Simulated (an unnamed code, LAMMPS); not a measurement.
# fcc Ni, cohesive energy

Reference value: 4.48 eV/atom (measured, static lattice: zero-point vibration energy added; as tabulated in Mejia-Rodriguez and Trickey (2018), arXiv:1807.09216).

Task: What do MEAM library.meam-Ni, LDA, PBE, rVV10, r²SCAN give, and how far is each from the reference?

Result: 
| level (code) | value (eV/atom) | cell (Å³/atom) | error (eV/atom) |
|---|---|---|---|
| MEAM library.meam-Ni (LAMMPS) | 4.45 | 10.90 | -0.03 |
| LDA (unnamed code) | 6.09 | 10.03 | +1.61 |
| PBE (unnamed code) | 4.76 | 10.89 | +0.28 |
| rVV10 (unnamed code) | 4.87 | 11.06 | +0.39 |
| r²SCAN (unnamed code) | 4.65 | 10.52 | +0.17 |

Of the ranked levels MEAM library.meam-Ni (-0.03 eV/atom) comes nearest. Among them LDA (+1.61 eV/atom) misses by most. Of the ranked levels only MEAM library.meam-Ni lands within 0.1 eV/atom.

Free atoms are spin-polarised, in the lowest state found; at levels without +SOC their spin–orbit coupling is left out. Spin-polarised runs: LDA (parallel moments), PBE (parallel moments), rVV10 (parallel moments), r²SCAN (parallel moments). Each level is taken at its own relaxed cell. Cutoffs differ between the levels. The unnamed code's density-functional and Hartree–Fock values are scalar-relativistic unless marked +SOC, with PAW data made under PBE.

Empirical potentials (MEAM library.meam-Ni) are fitted to chosen data: where that held the value shown, agreement is built in, and what lay outside the fit can be far off.

Differences are worked out from the printed values.

The unnamed code is a quantum-chemistry and plane-wave program.
